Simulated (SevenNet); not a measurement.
Spinel CdIn2S4, treated with the machine-learned potential SevenNet-0 (trained on PBE and PBE+U data).

A third-order Birch–Murnaghan fit to the energies gives V0 = 23.937 Å³/atom, B0 = 61.7 GPa, B′ = 4.4.

```json
[
 {"V (Å³/atom)": "22.505", "P (GPa)": "4.35"},
 {"V (Å³/atom)": "22.864", "P (GPa)": "3.13"},
 {"V (Å³/atom)": "23.223", "P (GPa)": "2.00"},
 {"V (Å³/atom)": "23.582", "P (GPa)": "…"},
 {"V (Å³/atom)": "23.941", "P (GPa)": "-0.01"},
 {"V (Å³/atom)": "24.300", "P (GPa)": "…"},
 {"V (Å³/atom)": "24.659", "P (GPa)": "-1.72"},
 {"V (Å³/atom)": "25.018", "P (GPa)": "-2.48"},
 {"V (Å³/atom)": "25.378", "P (GPa)": "-3.17"}
]
```

Question: Estimate the withheld pressures from this fit; the answers are the runs' own values.

Answer: 
- 23.582, P (GPa): 0.95
- 24.300, P (GPa): -0.90

The formula P = (3/2) B0 (x^(7/3) − x^(5/3)) [1 + (3/4)(B′ − 4)(x^(2/3) − 1)] with x = V0/V meets the computed pressures within 0.02 GPa when these rounded values are put in.

Shape and atoms are relaxed at each volume.

Measured, for comparison: bulk modulus 78 GPa (temperature not stated, no zero-point or thermal correction, high-pressure X-ray diffraction (their note d); as tabulated in Krasnenko and Brik (2014), arXiv:1310.3228); equilibrium volume per atom 22.73 Å³/atom (temperature not stated, no zero-point or thermal correction; as tabulated in Krasnenko and Brik (2014), arXiv:1310.3228). Computed less measured: bulk modulus -21 %, equilibrium volume per atom +5.3 %.

A machine-learned potential is trained on density-functional data: it inherits that level's misses and adds fitting errors of its own.

Note: this model's volume lies 5 % above that of the starting cell (a measured, published or database cell).

Computed values are for the static lattice.
